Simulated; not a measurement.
**AlNH₃+ (triplet): correlated methods under varied settings**

Aim: run AlNH₃+ (triplet) at one geometry under a spread of methods and options, and see what each costs and gives.

Program: an electronic-structure code, Gaussian basis. Level of theory: the settings change from run to run. These are calculated values, not measurements.

24 further runs of the same task are left out: 3 for a known fault of the program, 11 that didn't finish, 10 set aside as unsound or not needed.

## 1. The system

The geometry is a PBE0/def2-TZVP stationary point (not a proven minimum) of the parent state, kept for this charge and spin.

5 atoms, charge 1, spin multiplicity 3.

Atoms are counted from 1 here; the program's logs count them from 0.

Bond lengths: Al1–N2 1.774 Å, Al1–H3 1.604 Å, N2–H4 1.009 Å, N2–H5 1.007 Å. Angles: N2–Al1–H3 115.8°, Al1–N2–H4 124.4°, Al1–N2–H5 125.4°, H4–N2–H5 110.2°.

## 2. HF/STO-3G

The input, in.yaml:

```yaml
crystal:
  periodic: [false, false, false]
  atoms:
    - {symbol: Al, position_ang: [0.000000, -0.104009, 0.648758]}
    - {symbol: N, position_ang: [0.000000, 0.087527, -1.114734]}
    - {symbol: H, position_ang: [0.000000, 1.256470, 1.498750]}
    - {symbol: H, position_ang: [0.000000, 0.977077, -1.591329]}
    - {symbol: H, position_ang: [0.000000, -0.665655, -1.783277]}
basis:
  gaussian: {orbitals: STO-3G}
total_charge: 1
magnetization: {spin_polarized: true, initial_magnetization: 2}
hamiltonian: {xc: hf}
scf: {lower_state_search: off}
output: {orbitals: {seedname: orbitals}}
```

The run is started by

```bash
> dft run in.yaml --threads 1 --pin off --events-out ev --progress --plain --max-ram 2393MiB
```

What it wrote:

```text
Functional definition: HF
  name "HF"
  cite "Fock, Z. Phys. 61, 126 (1930) doi:10.1007/BF01340294"
  parent pbe
  exchange = exact_x
  correlation = 0
these checks for a lower state are left out or cut short: stability, starts, cluster_reference, orbital_swaps, neighbouring_geometries, increment
197 factors; integrals over basis functions are off by at most 9.9e-5 eV
mean field evaluation 1: about -8000.0399 eV, gradient 2.3e1 eV
mean field evaluation 2: about -8000.0728 eV, gradient 2.4e1 eV
mean field evaluation 4: about -8004.4004 eV, gradient 2.0e0 eV
mean field evaluation 8: about -8004.4789 eV, gradient 5.5e-3 eV
mean field -8004.47702897 eV, -294.1591051853 hartree, gradient 2.0e-6 eV, S^2 2.016811; 0 other end points of the search recorded, 0 dependent functions left out
reference -8004.47702897 eV, -294.1591051853 hartree; 12, 10 occupied and 5, 7 virtual orbitals, 197 factors
Total energy: -8004.47702897 eV, -294.1591051853 hartree
Checks for a lower state left out: stability, starts, cluster_reference, orbital_swaps, neighbouring_geometries, increment
```

It took 0.38 s on 1 thread of Intel Xeon at 2.50GHz, shared host.

From the report: ⟨S²⟩ of the determinant 2.017 (pure triplet: 2.00).

## 3. MP2 on UHF/cc-pVDZ

Edit in.yaml of step 2 so:

```diff
@@ -9,7 +9,5 @@
 basis:
-  gaussian: {orbitals: STO-3G}
+  gaussian: {orbitals: cc-pVDZ}
 total_charge: 1
 magnetization: {spin_polarized: true, initial_magnetization: 2}
-hamiltonian: {xc: hf}
-scf: {lower_state_search: off}
-output: {orbitals: {seedname: orbitals}}
+correlation: {method: mp2, electrons: outside_noble_gas}
```

The command is unchanged.

What it wrote:

```text
Functional definition: HF
  name "HF"
  cite "Fock, Z. Phys. 61, 126 (1930) doi:10.1007/BF01340294"
  parent pbe
  exchange = exact_x
  correlation = 0
445 factors; integrals over basis functions are off by at most 1.4e-3 eV
mean field evaluation 1: about -8092.0807 eV, gradient 4.3e1 eV
mean field evaluation 2: about -8092.0815 eV, gradient 4.3e1 eV
mean field evaluation 4: about -8102.5375 eV, gradient 1.2e1 eV
mean field evaluation 8: about -8103.6423 eV, gradient 2.8e-1 eV
mean field evaluation 16: about -8101.3965 eV, gradient 5.5e-1 eV
mean field evaluation 32: about -8097.8093 eV, gradient 7.4e0 eV
mean field -8103.64510436 eV, -297.8034647374 hartree, gradient 3.4e-6 eV, S^2 2.011339; 3 other end points of the search recorded, 0 dependent functions left out
6 core orbitals not correlated: weight in the atoms' cores, before any rotation towards them, 1.000 or more for the frozen orbitals, at most 0.000 for the correlated occupied ones
reference -8103.64510436 eV, -297.8034647374 hartree; 6, 4 occupied and 35, 37 virtual orbitals, 445 factors
second order -4.75004615 eV of doubles, -0.00000000 eV of singles
Total energy: -8108.39515051 eV, -297.9780257136 hartree
```

Run time: 4.5 s. Hardware: 1 thread of Intel Xeon at 2.50GHz, shared host.

From the report: ⟨S²⟩ of the determinant 2.011 (pure triplet: 2.00).

## 4. CCSD on UHF/cc-pVDZ

Edit in.yaml of step 3 so:

```diff
@@ -9,5 +9,5 @@
 basis:
-  gaussian: {orbitals: cc-pVDZ}
+  gaussian: {orbitals: cc-pVDZ, point_charges: [{charge: -1.00, position_ang: [4.048, 0.473, -0.611]}]}
 total_charge: 1
 magnetization: {spin_polarized: true, initial_magnetization: 2}
-correlation: {method: mp2, electrons: outside_noble_gas}
+correlation: {method: ccsd, electrons: all}
```

Same command.

What it wrote:

```text
Functional definition: HF
  name "HF"
  cite "Fock, Z. Phys. 61, 126 (1930) doi:10.1007/BF01340294"
  parent pbe
  exchange = exact_x
  correlation = 0
445 factors; integrals over basis functions are off by at most 1.4e-3 eV
mean field evaluation 1: about -8095.4936 eV, gradient 4.3e1 eV
mean field evaluation 2: about -8095.4943 eV, gradient 4.3e1 eV
mean field evaluation 4: about -8106.1148 eV, gradient 1.1e1 eV
mean field evaluation 8: about -8107.2288 eV, gradient 1.6e-1 eV
mean field evaluation 16: about -8106.1136 eV, gradient 1.1e1 eV
mean field evaluation 32: about -8100.1829 eV, gradient 8.1e0 eV
mean field evaluation 64: about -8104.6860 eV, gradient 1.3e-1 eV
mean field evaluation 96: about -8104.6826 eV, gradient 3.0e-1 eV
mean field evaluation 128: about -8104.6953 eV, gradient 6.1e-1 eV
mean field -8107.22907031 eV, -297.9351730567 hartree, gradient 2.2e-6 eV, S^2 2.011387; 2 other end points of the search recorded, 0 dependent functions left out
reference -8107.22907031 eV, -297.9351730567 hartree; 12, 10 occupied and 35, 37 virtual orbitals, 445 factors
second order -4.95569430 eV of doubles, -0.00000000 eV of singles
cycle   1  -5.50561917 eV  change   -5.5e-1 eV  update   5.2e-2
cycle   2  -5.71737577 eV  change   -2.1e-1 eV  update   2.1e-2
cycle   3  -5.73321796 eV  change   -1.6e-2 eV  update   7.5e-3
cycle   4  -5.73306714 eV  change    1.5e-4 eV  update   3.2e-3
cycle   5  -5.73402353 eV  change   -9.6e-4 eV  update   1.4e-3
cycle   6  -5.73405304 eV  change   -3.0e-5 eV  update   5.4e-4
cycle   7  -5.73407880 eV  change   -2.6e-5 eV  update   2.5e-4
cycle   8  -5.73411014 eV  change   -3.1e-5 eV  update   1.5e-4
cycle   9  -5.73407604 eV  change    3.4e-5 eV  update   1.0e-4
cycle  10  -5.73407952 eV  change   -3.5e-6 eV  update   6.1e-5
cycle  11  -5.73408531 eV  change   -5.8e-6 eV  update   2.9e-5
cycle  12  -5.73408938 eV  change   -4.1e-6 eV  update   1.1e-5
Total energy: -8112.96315969 eV, -298.1458969548 hartree
```

It took 15 s on 1 thread of Intel Xeon at 2.50GHz, shared host.

From the report: ⟨S²⟩ of the determinant 2.011 (pure triplet: 2.00); correlation -5.7341 eV; T1 0.008; largest double amplitude 0.03.

## 5. HF/def2-mTZVP

Edit in.yaml of step 4 so:

```diff
@@ -9,5 +9,6 @@
 basis:
-  gaussian: {orbitals: cc-pVDZ, point_charges: [{charge: -1.00, position_ang: [4.048, 0.473, -0.611]}]}
+  gaussian: {orbitals: def2-mTZVP}
 total_charge: 1
 magnetization: {spin_polarized: true, initial_magnetization: 2}
-correlation: {method: ccsd, electrons: all}
+hamiltonian: {xc: hf}
+output: {orbitals: {seedname: orbitals}}
```

The command is unchanged.

What it wrote:

```text
Functional definition: HF
  name "HF"
  cite "Fock, Z. Phys. 61, 126 (1930) doi:10.1007/BF01340294"
  parent pbe
  exchange = exact_x
  correlation = 0
456 factors; integrals over basis functions are off by at most 1.1e-3 eV
mean field evaluation 1: about -8091.2677 eV, gradient 4.8e1 eV
mean field evaluation 2: about -8091.3286 eV, gradient 4.8e1 eV
mean field evaluation 4: about -8103.0542 eV, gradient 1.1e1 eV
mean field evaluation 8: about -8104.1292 eV, gradient 7.3e-1 eV
mean field evaluation 16: about -8091.2677 eV, gradient 4.8e1 eV
mean field evaluation 32: about -8093.4167 eV, gradient 2.8e1 eV
mean field evaluation 64: about -8098.0528 eV, gradient 1.2e0 eV
mean field evaluation 96: about -8096.6269 eV, gradient 1.0e1 eV
mean field -8104.14324353 eV, -297.8217710143 hartree, gradient 3.7e-5 eV, S^2 2.011708; 1 other end points of the search recorded, 0 dependent functions left out
reference -8104.14324353 eV, -297.8217710143 hartree; 12, 10 occupied and 38, 40 virtual orbitals, 456 factors
Total energy: -8104.14324353 eV, -297.8217710143 hartree
```

Wall time 3.9 s (1 thread of Intel Xeon at 2.50GHz, shared host).

From the report: ⟨S²⟩ of the determinant 2.012 (pure triplet: 2.00).

## 6. HF/def2-mTZVP

Edit in.yaml of step 5 so:

```diff
@@ -13,2 +13,3 @@
 hamiltonian: {xc: hf}
-output: {orbitals: {seedname: orbitals}}
+scf: {lower_state_search: full}
+output: {forces: true, orbitals: {seedname: orbitals}}
```

Launched as before.

What it wrote:

```text
Functional definition: HF
  name "HF"
  cite "Fock, Z. Phys. 61, 126 (1930) doi:10.1007/BF01340294"
  parent pbe
  exchange = exact_x
  correlation = 0
456 factors; integrals over basis functions are off by at most 1.1e-3 eV
mean field evaluation 1: about -8091.2677 eV, gradient 4.8e1 eV
mean field evaluation 2: about -8091.3286 eV, gradient 4.8e1 eV
mean field evaluation 4: about -8103.0542 eV, gradient 1.1e1 eV
mean field evaluation 8: about -8104.1292 eV, gradient 7.3e-1 eV
mean field evaluation 16: about -8091.2677 eV, gradient 4.8e1 eV
mean field evaluation 32: about -8093.4167 eV, gradient 2.8e1 eV
mean field evaluation 64: about -8098.0528 eV, gradient 1.2e0 eV
mean field evaluation 96: about -8096.6269 eV, gradient 1.0e1 eV
mean field evaluation 128: about -8036.1382 eV, gradient 9.5e1 eV
mean field evaluation 160: about -8031.2758 eV, gradient 9.4e1 eV
mean field evaluation 192: about -8101.8259 eV, gradient 1.8e-5 eV
mean field -8104.14324353 eV, -297.8217710143 hartree, gradient 3.7e-5 eV, S^2 2.011708; 6 other end points of the search recorded, 0 dependent functions left out
the calculation of the forces begins
reference -8104.14324353 eV, -297.8217710143 hartree; 12, 10 occupied and 38, 40 virtual orbitals, 456 factors
Total energy: -8104.14324353 eV, -297.8217710143 hartree
Atom 0 at     0.000000    -0.104009     0.648758 Å, force     0.000000    -0.451885     4.833450 eV/Å
Atom 1 at     0.000000     0.087527    -1.114734 Å, force     0.000000     0.800937    -3.794643 eV/Å
Atom 2 at     0.000000     1.256470     1.498750 Å, force     0.000000    -0.345382    -0.572734 eV/Å
Atom 3 at     0.000000     0.977077    -1.591329 Å, force    -0.000000     0.187340    -0.253782 eV/Å
Atom 4 at     0.000000    -0.665655    -1.783277 Å, force    -0.000000    -0.191009    -0.212290 eV/Å
Dipole moment:     0.000000    -0.042657    -0.767217 e Å
```

Wall time 7.5 s (1 thread of Intel Xeon at 2.50GHz, shared host).

From the report: ⟨S²⟩ of the determinant 2.012 (pure triplet: 2.00).

## 7. CCSD on ROHF/cc-pVDZ

Edit in.yaml of step 6 so:

```diff
@@ -9,7 +9,8 @@
 basis:
-  gaussian: {orbitals: def2-mTZVP}
+  gaussian: {orbitals: cc-pVDZ}
 total_charge: 1
-magnetization: {spin_polarized: true, initial_magnetization: 2}
-hamiltonian: {xc: hf}
-scf: {lower_state_search: full}
-output: {forces: true, orbitals: {seedname: orbitals}}
+magnetization: {spin_polarized: false, initial_magnetization: 2}
+correlation: {method: ccsd, electrons: outside_noble_gas}
+accuracy: high
+scf: {lower_state_search: off}
+output: {forces: true}
```

Launched as before.

What it wrote:

```text
Functional definition: HF
  name "HF"
  cite "Fock, Z. Phys. 61, 126 (1930) doi:10.1007/BF01340294"
  parent pbe
  exchange = exact_x
  correlation = 0
these checks for a lower state are left out or cut short: starts, cluster_reference, orbital_swaps, neighbouring_geometries, increment
1032 factors; integrals over basis functions are off by at most 3.6e-9 eV
mean field evaluation 1: about -8092.1541 eV, gradient 5.8e1 eV
mean field evaluation 2: about -8092.1567 eV, gradient 5.8e1 eV
mean field evaluation 4: about -8102.3867 eV, gradient 1.5e1 eV
mean field evaluation 8: about -8103.5118 eV, gradient 1.0e-1 eV
mean field -8103.51186053 eV, -297.7985681168 hartree, gradient 1.0e-8 eV, S^2 2.000000; 0 other end points of the search recorded, 0 dependent functions left out
6 core orbitals not correlated: weight in the atoms' cores, before any rotation towards them, 1.000 or more for the frozen orbitals, at most 0.000 for the correlated occupied ones
reference -8103.51186053 eV, -297.7985681168 hartree; 6, 4 occupied and 35, 37 virtual orbitals, 1032 factors
second order -4.79936483 eV of doubles, -0.08223360 eV of singles
cycle   1  -5.44196411 eV  change   -5.6e-1 eV  update   5.2e-2
cycle   2  -5.65077805 eV  change   -2.1e-1 eV  update   2.2e-2
cycle   3  -5.66796646 eV  change   -1.7e-2 eV  update   8.6e-3
cycle   4  -5.66773310 eV  change    2.3e-4 eV  update   3.8e-3
cycle   5  -5.66862907 eV  change   -9.0e-4 eV  update   1.5e-3
cycle   6  -5.66866904 eV  change   -4.0e-5 eV  update   5.1e-4
cycle   7  -5.66868985 eV  change   -2.1e-5 eV  update   1.7e-4
cycle   8  -5.66871347 eV  change   -2.4e-5 eV  update   7.2e-5
cycle   9  -5.66869849 eV  change    1.5e-5 eV  update   2.6e-5
cycle  10  -5.66869464 eV  change    3.9e-6 eV  update   8.5e-6
cycle  11  -5.66869331 eV  change    1.3e-6 eV  update   3.1e-6
cycle  12  -5.66869239 eV  change    9.2e-7 eV  update   1.1e-6
cycle  13  -5.66869182 eV  change    5.6e-7 eV  update   4.8e-7
cycle  14  -5.66869158 eV  change    2.4e-7 eV  update   1.8e-7
cycle  15  -5.66869155 eV  change    3.3e-8 eV  update   7.1e-8
cycle  16  -5.66869154 eV  change    7.3e-9 eV  update   3.7e-8
cycle  17  -5.66869155 eV  change   -6.8e-9 eV  update   2.1e-8
cycle  18  -5.66869156 eV  change   -7.6e-9 eV  update   1.4e-8
cycle  19  -5.66869137 eV  change    1.9e-7 eV  update   7.0e-8
cycle  20  -5.66869135 eV  change    2.6e-8 eV  update   2.6e-8
cycle  21  -5.66869133 eV  change    1.9e-8 eV  update   1.2e-8
cycle  22  -5.66869132 eV  change    7.6e-9 eV  update   5.1e-9
cycle  23  -5.66869132 eV  change    1.8e-9 eV  update   1.9e-9
cycle  24  -5.66869132 eV  change   4.2e-10 eV  update  7.3e-10
the calculation of the forces begins
mean field evaluation 16: about -8103.5087 eV, gradient 4.2e-2 eV
Total energy: -8109.18055184 eV, -298.0068886803 hartree
Atom 0 at     0.000000    -0.104009     0.648758 Å, force     0.000000    -0.714875     5.460464 eV/Å
Atom 1 at     0.000000     0.087527    -1.114734 Å, force     0.000000     0.672566    -3.231888 eV/Å
Atom 2 at     0.000000     1.256470     1.498750 Å, force    -0.000000    -0.138917    -0.404060 eV/Å
Atom 3 at     0.000000     0.977077    -1.591329 Å, force    -0.000000     1.107081    -0.845169 eV/Å
Atom 4 at     0.000000    -0.665655    -1.783277 Å, force    -0.000000    -0.925854    -0.979348 eV/Å
Dipole moment:     0.000000    -0.011441    -0.719217 e Å
Checks for a lower state left out: starts, cluster_reference, orbital_swaps, neighbouring_geometries, increment
```

It took 18 s on 1 thread of Intel Xeon at 2.50GHz, shared host.

From the report: correlation -5.6687 eV; T1 0.018; largest double amplitude 0.03.

## 8. The runs in one table

Where basis and cores are those of an earlier UCCSDT(Q)/cc-pVDZ run (-8109.3041 eV), and the state is the same kind, the miss against it is given.

| level | correlated | functions | energy (eV) | from UCCSDT(Q) (meV) | time |
| --- | --- | --- | --- | --- | --- |
| HF/STO-3G |  | 17 | -8004.4770 |  | 0.38 s |
| MP2 on UHF/cc-pVDZ | outside noble gas | 47 | -8108.3952 | 909.0 | 4.5 s |
| CCSD on UHF/cc-pVDZ (beside a point charge) | all | 47 | -8112.9632 |  | 15 s |
| HF/def2-mTZVP |  | 50 | -8104.1432 |  | 3.9 s |
| HF/def2-mTZVP |  | 50 | -8104.1432 |  | 7.5 s |
| CCSD on ROHF/cc-pVDZ | outside noble gas | 47 | -8109.1806 | 123.6 | 18 s |

## 9. Outcome

| quantity | value |
| --- | --- |
| runs | 6 |
| quickest | HF/STO-3G, 0.38 s |
| slowest | CCSD on ROHF/cc-pVDZ, 18 s |

What this shows: Total energies in different bases, with other cores or another treatment of relativity can't be set against each other. CCSD on ROHF/cc-pVDZ took 48 times as long as HF/STO-3G; the jobs differ in more than the method. Among the correlated runs with a miss given, it spans +124 to +909 meV.
